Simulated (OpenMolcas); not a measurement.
# [NH4]+ (ammonium) at UHF/STO-3G

Aim: the energy of [NH4]+ (ammonium). 

The calculation is run with OpenMolcas 26.06.

## 1. Starting point

[NH4]+: 5 atoms, total charge +1, spin state singlet. SMILES: `[NH4+]`. The N1–H4 distance was set to 1.287 Å, away from the relaxed value.

Bond lengths: N1–H2 1.030 Å, N1–H3 1.029 Å, N1–H5 1.030 Å. Angles: H2–N1–H3 109.5°, H2–N1–H5 109.5°, H3–N1–H5 109.4°.

## 2. A single-point energy at UHF/STO-3G

input.xyz reads:

```xyz
5

N     -0.005920     0.159407     0.202051
H      0.449870    -0.291363     1.007711
H     -0.983900     0.376897     0.438611
H      0.024080    -0.637350    -0.808220
H      0.491880     1.029837    -0.031909
```

step1.inp reads:

```
* H4N Hartree-Fock

&GATEWAY
 BasLib
 $CurrDir
 Coord
 input.xyz
 Basis
 STO-3G
 Group
 NoSym

&SEWARD

&SCF
 UHF
 Charge
 1
 Scramble
 0.25
 PrOrbitals
 1 1
```

The basis set STO-3G is read from a file made from the Basis Set Exchange's data (not shown).

Started as:

```console
$ export MOLCAS_MEM=1860
$ pymolcas step1.inp > step1.log
```

Q: Predict the results. Wanted: total energy; HOMO energy; LUMO energy; HOMO–LUMO gap.

**Answer.** As computed:

At UHF/STO-3G:

| quantity | value |
| --- | --- |
| total energy | -55.82907 Eh |
| HOMO energy | -24.63 eV |
| LUMO energy | 1.54 eV |
| HOMO–LUMO gap | 26.17 eV |

What this shows: Mulliken charges run from -0.38 on N1 to +0.36 on H4; they depend strongly on the basis.

**Sources of the measured values.**

The rotational data for the gas-phase ion belong to the deuterated isotopologue $\mathrm{NH_3D^+}$, a prolate symmetric top. Its ground-state constant is $B_0 = 131412.1315 \pm 0.013$ MHz ($1\sigma$), from millimetre-wave action spectroscopy of ions in a 4 K trap, fitted together with earlier ro-vibrational data [2]. The $J_K = 1_0$–$0_0$ frequency, equal to $2B_0 - 4D_J$, is $262817 \pm 6$ MHz ($3\sigma$), derived from infrared laser spectra, in a discharge, of the isotopologue's $\nu_4$ band, which is an N–H stretch and not the bend that carries this label in $\mathrm{NH_4^+}$ [1]. Zero-point motion places $B_0$ slightly below the equilibrium constant.

The vibrational values come from infrared spectra of ions in ices. The $\nu_4$ bend lies near 1450 cm$^{-1}$ in unphotolysed HNCO/NH$_3$ ice warmed to 120 K [4], near 1475 cm$^{-1}$ in photolysed H$_2$O/CO$_2$/NH$_3$/O$_2$ ices at 160 K [4], and near 1490 cm$^{-1}$ in ion-irradiated H$_2$O:NH$_3$:CO ice at 13 K [3]. Differences in matrix, counterion and temperature may explain the spread. A broad feature at 3000 cm$^{-1}$ in the HNCO/NH$_3$ ice is assigned to $\nu_1$, following earlier literature, and blends with overtones and combinations [4]. That stretch is infrared-inactive in the free tetrahedral ion, so the feature is a doubtful measure of its frequency.

Sources

[1] "Improved determination of the 1(0)-0(0) rotational frequency of NH3D+ from the high resolution spectrum of the v4 infrared band" (2013, arXiv:1306.3792)
[2] "Laboratory rotational ground state transitions of NH$_3$D$^+$ and CF$^+$" (2016, arXiv:1607.02369)
[3] "Radiolysis of ammonia-containing ices by energetic, heavy and highly charged ions inside dense astrophysical environments" (2009, arXiv:0910.3595)
[4] "Origin of the 6.85 micron band near young stellar objects: The ammonium ion (NH4+) revisited" (2002, arXiv:astro-ph/0212230)

Time and hardware: the OpenMolcas run behind this (5 atoms in its input) took 1.9 s (wall time) on one thread of Arm Neoverse V1. The host was shared with other jobs, which can slow a run.
